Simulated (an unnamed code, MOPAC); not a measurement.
System: HS, net charge 0, doublet state. SMILES: [SH]
Structure (B3LYP-D3(BJ)/def2-TZVP (unnamed code) minimum search):
```xyz
2

S      0.0000     0.0000    -0.0793
H      0.0000     0.0000     1.2681
```
Charge 0, spin multiplicity 2.

AM1 beside other levels, property by property. Set-up: each state is the SCF solution reached for its charge and spin; non-relativistic; frozen cores in correlated levels; open shells spin-unrestricted; 6-31G* and kin with 6d, 5d where marked; spin-orbit terms left out. CBS marks a two-point X^-3 extrapolation of the correlation energy; Hartree-Fock from the larger set. Ab initio and DFT rows: single points at B3LYP-D3(BJ) geometries (unnamed code), with unscaled harmonic terms from B3LYP/6-31G* at its own minima, enthalpies of formation by atomisation with measured atoms. Semi-empirical rows: MOPAC heats of formation at their own minima for 298 K; differences of heats of formation at the shared geometry for vertical values. Anions need diffuse functions, which STO-3G, LANL2DZ, def2-SVP, cc-pVDZ and Pople sets without + lack.

Measured values: G2/97 table in ASE (Curtiss et al.); they hold spin-orbit and core effects, anharmonicity. Coupled cluster (unnamed code) is a level with limits of its own, used here on species with T1 under 0.025 (0.045 for open shells) and stable references: CCSD(T)/CBS(aug-cc-pV(T+d)Z,aug-cc-pV(Q+d)Z).

```json
[
 {"property": "vertical ionisation energy to the triplet (eV)", "AM1 (MOPAC)": "8.81", "B3LYP/STO-3G (unnamed code)": "7.62", "B3LYP/6-31G* (unnamed code)": "10.41", "MP2/6-31G* (unnamed code)": "9.68", "to compare with": "10.42 coupled cluster"},
 {"property": "vertical electron affinity to the singlet (eV)", "AM1 (MOPAC)": "2.22", "B3LYP/STO-3G (unnamed code)": "-4.43", "B3LYP/6-31G* (unnamed code)": "1.80", "MP2/6-31G* (unnamed code)": "1.32", "to compare with": "2.36 coupled cluster"},
 {"property": "enthalpy of formation at 298 K (kcal/mol)", "AM1 (MOPAC)": "39.4", "B3LYP/STO-3G (unnamed code)": "17.3", "B3LYP/6-31G* (unnamed code)": "36.6", "MP2/6-31G* (unnamed code)": "51.9", "to compare with": "34.2 measured"}
]
```

As the rows show:
- vertical ionisation energy to the triplet: AM1 lies 1.61 eV below coupled cluster.
- vertical electron affinity to the singlet: AM1 lies 0.14 eV below coupled cluster.
- enthalpy of formation at 298 K: AM1 lies 5.2 kcal/mol above the measured value.

The properties are those with a value to compare with, at most eight drawn at random. No case is left out for the size of its miss. Left out are saddle points of the reference geometry, anions that the best level run finds unbound, excited spin states, species near biochemistry, cases with under five habitual levels, runs that failed or whose electronic state is in doubt, and table entries that another table contradicts.
